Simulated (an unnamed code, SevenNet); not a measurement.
1T (CdI2-type) PtS2: properties by level of theory

Reference values: lattice constant a 3.542 Å (measured, temperature not stated, no zero-point or thermal correction; as tabulated in Björkman (2014), arXiv:1406.2436); lattice parameter c 5.036 Å (measured, temperature not stated, zero-point anharmonic expansion removed (computed with revB86b-DF2); no thermal correction; as tabulated in Björkman (2014), arXiv:1406.2436).

| level (code) | lattice constant a (Å) | c axis length (Å) |
|---|---|---|
| SevenNet-l3i5 | 3.587 | 5.882 |
| PBE (unnamed code) | 3.577 | 6.474 |
| r²SCAN (unnamed code) | 3.548 | 5.618 |
| PBE0 (unnamed code) | 3.525 | 6.441 |

Differences from the reference values (errors of the level alone only where the reference is corrected to a static lattice):

| level | lattice constant a (%) | lattice parameter c (%) |
|---|---|---|
| SevenNet-l3i5 | +1.27 | +16.8 |
| PBE | +0.99 | +29 |
| r²SCAN | +0.17 | +11.6 |
| PBE0 | -0.48 | +28 |

Nearest: lattice constant a, not ranked (reference at room or unstated temperature); lattice parameter c, not ranked (reference at room or unstated temperature).

Machine-learned potentials (SevenNet-l3i5) are trained on DFT data: a solid inside that data is no test of them.

Caveats: for a layered or molecular solid the relaxed cell lies over 5 % above the published volume, where the minimum can be shallow (all four levels here); the cell comes from a level without a dispersion term, which matters for the spacing of layers, chains or molecules (PBE, r²SCAN, PBE0). The unnamed code's density-functional and Hartree–Fock values are scalar-relativistic unless marked +SOC, with PAW data made under PBE.

Differences are worked out from the printed values.

Computed values are for the static lattice.

The unnamed code is a program for electronic structure.
